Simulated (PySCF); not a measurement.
# C₃H₃N: electronic structure in real space, part 3 of 3

For C₃H₃N, the scripts below analyse its density (charges, bond critical points, surface potential), pull one bond apart with RHF, UHF and CASSCF and localise its valence orbitals.

PySCF 2.14.0; Gaussian basis, gas phase.

## (6) Localised orbitals (PBE0/def2-svpd)

input.py reads:

```python
import numpy as np
from pyscf import gto, scf, dft, lo
from pyscf.data.elements import chemcore

def solve(mol, dm0=None, hcore=None):
    mf = (dft.UKS if mol.spin else dft.RKS)(mol, xc='pbe0')
    mf.grids.level = 3
    mf = mf.density_fit(auxbasis='def2-universal-jkfit')
    mf.conv_tol, mf.max_cycle = 1e-8, 80
    if hcore is not None:
        mf.get_hcore = lambda *args: hcore
    mf.kernel(dm0)
    if not mf.converged:
        mf = mf.newton().run(mf.mo_coeff, mf.mo_occ, max_cycle=30)
    assert mf.converged, 'SCF not converged'
    return mf

mol = gto.M(atom='''
C      1.58654    -0.35619     0.00000
C      0.57704     0.50649     0.00000
C     -0.77267     0.09480     0.00000
N     -1.87230    -0.22913     0.00000
H      1.41936    -1.42087     0.00000
H      2.61078    -0.02401     0.00000
H      0.73055     1.57825     0.00000
''', basis='def2-svpd', charge=0, spin=0, verbose=4)
mf = solve(mol)
occ_all = mf.mo_coeff[:, mf.mo_occ > 0]
occ = occ_all[:, chemcore(mol):]
loc = lo.ibo.ibo(mol, occ, iaos=lo.iao.iao(mol, occ_all))
fock, s = mf.get_fock(), mf.get_ovlp()
ortho = lo.orth_ao(mol, 'meta_lowdin')
ortho = lo.vec_lowdin(lo.iao.iao(mol, occ_all), s)
labels = lo.iao.reference_mol(mol).ao_labels(fmt=None)
vir = lo.vvo.livvo(mol, occ_all, mf.mo_coeff[:, mf.mo_occ == 0])
both = np.hstack([loc, vir])
p = (ortho.T @ s @ both) ** 2
pop = np.array([p[[l[0] == a for l in labels]].sum(0) for a in range(mol.natm)])
spd = np.array([[p[[l[0] == a and l[2][-1] == k for l in labels]].sum(0) for k in 'spd'] for a in range(mol.natm)])
eps = np.einsum('pi,pq,qi->i', both, fock, both)
for i in np.argsort(eps):
    top = np.argsort(-pop[:, i])[:3]
    print('%3d %s %9.4f Eh ' % (i + 1, 'occ' if i < loc.shape[1] else 'vir', eps[i]), '  '.join('%s%d %.3f' % (mol.atom_symbol(a), a + 1, pop[a, i]) for a in top))
np.savez('result.npz', c=both, nocc=loc.shape[1], pop=pop, spd=spd, eps=eps, e=mf.e_tot)
```

Launch:

```sh
$ OMP_NUM_THREADS=1 python input.py
```

The log of the run:

```text
[ENV] PYSCF_TMPDIR <dir>
[ENV] PYSCF_MAX_MEMORY 1375
[INPUT] verbose = 4
[INPUT] num. atoms = 7
[INPUT] num. electrons = 28
[INPUT] charge = 0
[INPUT] spin (= nelec alpha-beta = 2S) = 0
[INPUT] symmetry False subgroup None
[INPUT] Mole.unit = angstrom
[INPUT] Symbol           X                Y                Z      unit          X                Y                Z       unit  Magmom
[INPUT]  1 C      1.586540000000  -0.356190000000   0.000000000000 AA    2.998126085667  -0.673101548309   0.000000000000 Bohr   0.0
[INPUT]  2 C      0.577040000000   0.506490000000   0.000000000000 AA    1.090447562919   0.957127384831   0.000000000000 Bohr   0.0
[INPUT]  3 C     -0.772670000000   0.094800000000   0.000000000000 AA   -1.460134684668   0.179146036609   0.000000000000 Bohr   0.0
[INPUT]  4 N     -1.872300000000  -0.229130000000   0.000000000000 AA   -3.538134223023  -0.432992946922   0.000000000000 Bohr   0.0
[INPUT]  5 H      1.419360000000  -1.420870000000   0.000000000000 AA    2.682201672163  -2.685055158611   0.000000000000 Bohr   0.0
[INPUT]  6 H      2.610780000000  -0.024010000000   0.000000000000 AA    4.933659171492  -0.045372324251   0.000000000000 Bohr   0.0
[INPUT]  7 H      0.730550000000   1.578250000000   0.000000000000 AA    1.380539420301   2.982460256095   0.000000000000 Bohr   0.0

nuclear repulsion = 90.9858563519014
number of shells = 44
number of NR pGTOs = 150
number of NR cGTOs = 104
basis = def2-svpd
ecp = {}

******** <class 'pyscf.df.df_jk.DFRKS'> ********
method = DFRKS
initial guess = minao
damping factor = 0
level_shift factor = 0
DIIS = <class 'pyscf.scf.diis.CDIIS'>
diis_start_cycle = 1
diis_space = 8
diis_damp = 0
SCF conv_tol = 1e-08
SCF conv_tol_grad = None
SCF max_cycles = 80
direct_scf = False
XC library pyscf.dft.libxc version 7.0.0
    S. Lehtola, C. Steigemann, M. J.T. Oliveira, and M. A.L. Marques.,  SoftwareX 7, 1–5 (2018)
XC functionals = pbe0
    C. Adamo and V. Barone.,  J. Chem. Phys. 110, 6158 (1999)
    M. Ernzerhof and G. E. Scuseria.,  J. Chem. Phys. 110, 5029 (1999)
radial grids:
    Treutler-Ahlrichs [JCP 102, 346 (1995); DOI:10.1063/1.469408] (M4) radial grids

becke partition: Becke, JCP 88, 2547 (1988); DOI:10.1063/1.454033
pruning grids: <function nwchem_prune at 0x7c59bb67b600>
grids dens level: 3
symmetrized grids: False
atomic radii adjust function: <function treutler_atomic_radii_adjust at 0x7c59bb67bba0>
small_rho_cutoff = 0
Set gradient conv threshold to 0.0001
Initial guess from minao.
tot grids = 85680
******** <class 'pyscf.df.df.DF'> ********
auxbasis = def2-universal-jkfit
init E= -170.927399025347
  HOMO = -0.322603465229049  LUMO = -0.115028224175257  gap/eV = 5.64841
cycle= 1 E= -170.465186252249  delta_E= 0.462  |g|= 0.363  |ddm|= 3.73
  HOMO = -0.281850762422806  LUMO = -0.0541640646901538  gap/eV = 6.19567
cycle= 2 E= -170.353856847036  delta_E= 0.111  |g|= 0.798  |ddm|= 1.35
  HOMO = -0.300606806736439  LUMO = -0.0545415585414619  gap/eV = 6.69578
cycle= 3 E= -170.499022578531  delta_E= -0.145  |g|= 0.068  |ddm|= 0.929
  HOMO = -0.315437177824341  LUMO = -0.0670126833207729  gap/eV = 6.75997
cycle= 4 E= -170.500125436287  delta_E= -0.0011  |g|= 0.024  |ddm|= 0.103
  HOMO = -0.312994850657614  LUMO = -0.0636685319063828  gap/eV = 6.78451
cycle= 5 E= -170.500262399105  delta_E= -0.000137  |g|= 0.00743  |ddm|= 0.042
  HOMO = -0.312722236395358  LUMO = -0.0635896422148678  gap/eV = 6.77924
cycle= 6 E= -170.500277951838  delta_E= -1.56e-05  |g|= 0.0019  |ddm|= 0.0124
  HOMO = -0.312746031154729  LUMO = -0.063610547193711  gap/eV = 6.77932
cycle= 7 E= -170.500278791859  delta_E= -8.4e-07  |g|= 0.000552  |ddm|= 0.00252
  HOMO = -0.31276793222633  LUMO = -0.0636312960779226  gap/eV = 6.77935
cycle= 8 E= -170.500278866954  delta_E= -7.51e-08  |g|= 5.69e-05  |ddm|= 0.000833
  HOMO = -0.312767075687324  LUMO = -0.0636292536101521  gap/eV = 6.77939
cycle= 9 E= -170.500278867758  delta_E= -8.04e-10  |g|= 1.53e-05  |ddm|= 0.000145
  HOMO = -0.312766873847322  LUMO = -0.0636282671982458  gap/eV = 6.77941
Extra cycle  E= -170.50027886766  delta_E= 9.79e-11  |g|= 2.64e-05  |ddm|= 6.06e-05
converged SCF energy = -170.50027886766
 Iterative localization: IB/P4/2x2, 7 iter; Final gradient 3.89e-09
 Iterative localization: IB/P4/2x2, 8 iter; Final gradient 2.35e-09
  1 occ   -0.9009 Eh  N4 0.551  C3 0.447  C2 0.002
  5 occ   -0.6986 Eh  C2 0.504  C1 0.486  C3 0.003
  3 occ   -0.6852 Eh  C3 0.521  C2 0.474  H6 0.003
  4 occ   -0.5498 Eh  C2 0.587  H7 0.397  C3 0.008
  2 occ   -0.5456 Eh  C1 0.585  H6 0.408  C2 0.004
  6 occ   -0.5440 Eh  C1 0.586  H5 0.409  H7 0.003
  8 occ   -0.4142 Eh  N4 0.994  C2 0.003  C3 0.003
  7 occ   -0.3733 Eh  N4 0.524  C3 0.454  C1 0.016
  9 occ   -0.3725 Eh  N4 0.532  C3 0.462  H7 0.004
 10 occ   -0.3480 Eh  C2 0.512  C1 0.449  C3 0.027
 14 vir    0.0114 Eh  C1 0.524  C2 0.455  N4 0.016
 12 vir    0.1053 Eh  C3 0.526  N4 0.459  C2 0.011
 15 vir    0.1098 Eh  C3 0.513  N4 0.448  C2 0.027
 11 vir    0.3445 Eh  H7 0.588  C2 0.400  C1 0.005
 19 vir    0.3494 Eh  H6 0.583  C1 0.411  C3 0.003
 16 vir    0.3513 Eh  H5 0.583  C1 0.411  C2 0.004
 17 vir    0.5180 Eh  C2 0.516  C3 0.469  N4 0.009
 13 vir    0.5894 Eh  C1 0.507  C2 0.490  C3 0.002
 18 vir    0.8332 Eh  C3 0.553  N4 0.445  C2 0.002
```

It took 8.3 s on 1 thread of Intel Xeon Platinum 8259CL at 2.50GHz (Skylake/Cascade Lake), shared host; peak memory 0.42 GiB.

## (7) Post-processing

Intrinsic bond orbitals (IBO), occupied:

- σ bond N4–C3 (N4 55 %, C3 45 %; −24.5 eV)
- σ bond C2–C1 (C2 50 %, C1 49 %; −19.0 eV)
- σ bond C3–C2 (C3 52 %, C2 47 %; −18.6 eV)
- σ bond C2–H7 (C2 59 %, H7 40 %; −15.0 eV)
- σ bond C1–H6 (C1 58 %, H6 41 %; −14.8 eV)
- σ bond C1–H5 (C1 59 %, H5 41 %; −14.8 eV)
- lone pair on N4 (sp1.1-type) (N4 99 %; −11.3 eV)
- π bond N4–C3 (N4 52 %, C3 45 %; −10.2 eV)
- π bond N4–C3 (N4 53 %, C3 46 %; −10.1 eV)
- π bond C2–C1 (C2 51 %, C1 45 %; −9.5 eV)

## (8) What came out

This closing draws on all 3 parts.

```
                                                 quantity            value
                            dipole moment (BLYP/def2-svp)           3.57 D
                               HOMO, LUMO (BLYP/def2-svp)  -6.98, -2.29 eV
localised occupied orbitals above −45 eV (PBE0/def2-svpd)               10
```

At BLYP/def2-svp: The highest Hirshfeld charge is on C3 (+0.07 e), the lowest on N4 (−0.20 e). Against the measured dipole moment of C3H3N, 3.882 D (NIST CCCBDB Release 22 (SRD 101), experimental dipoles), the calculated 3.57 D is off by -0.31 D. The geometry is from GFN2-xTB, and vibration is left out. All values hold at the given geometry, in the gas phase.
